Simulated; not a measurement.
Task: RuO₂ (rutile, P4_2/mnm) is relaxed with PBEsol in a plane-wave PAW code. What lattice parameters of the conventional cell result?

Result: a = 4.467 Å, c = 3.093 Å.

Task: Give the free coordinates with the occupied sites.

Result: In one choice of origin and axes:

```
atom  site  symmetry       x       y       z
----  ----  --------  ------  ------  ------
Ru      2a      m.mm  0.0000  0.0000  0.0000
O       4f      m.2m  0.3061  0.3061  0.0000
```

Task: Is it a metal or does it have a gap at this level?

Result: No gap at this level.

Measured, for comparison: a (Å) 4.497 [room temperature; as given in Zenji Hiroi, Progress in Solid State Chemistry (2015), arXiv:1503.02262] against 4.467; c (Å) 3.105 [room temperature; as given in Zenji Hiroi, Progress in Solid State Chemistry (2015), arXiv:1503.02262] against 3.093. The calculation is for a static lattice.

The cell was relaxed with PBEsol under the symmetry of its start. No spin polarisation was allowed. Spin–orbit coupling is left out wherever it is not named.

Potentials: the earlier of the program's two PAW sets. The files were generated under PBE; for other functionals the program regenerates the frozen cores, and for LDA and PBEsol the local potential too.
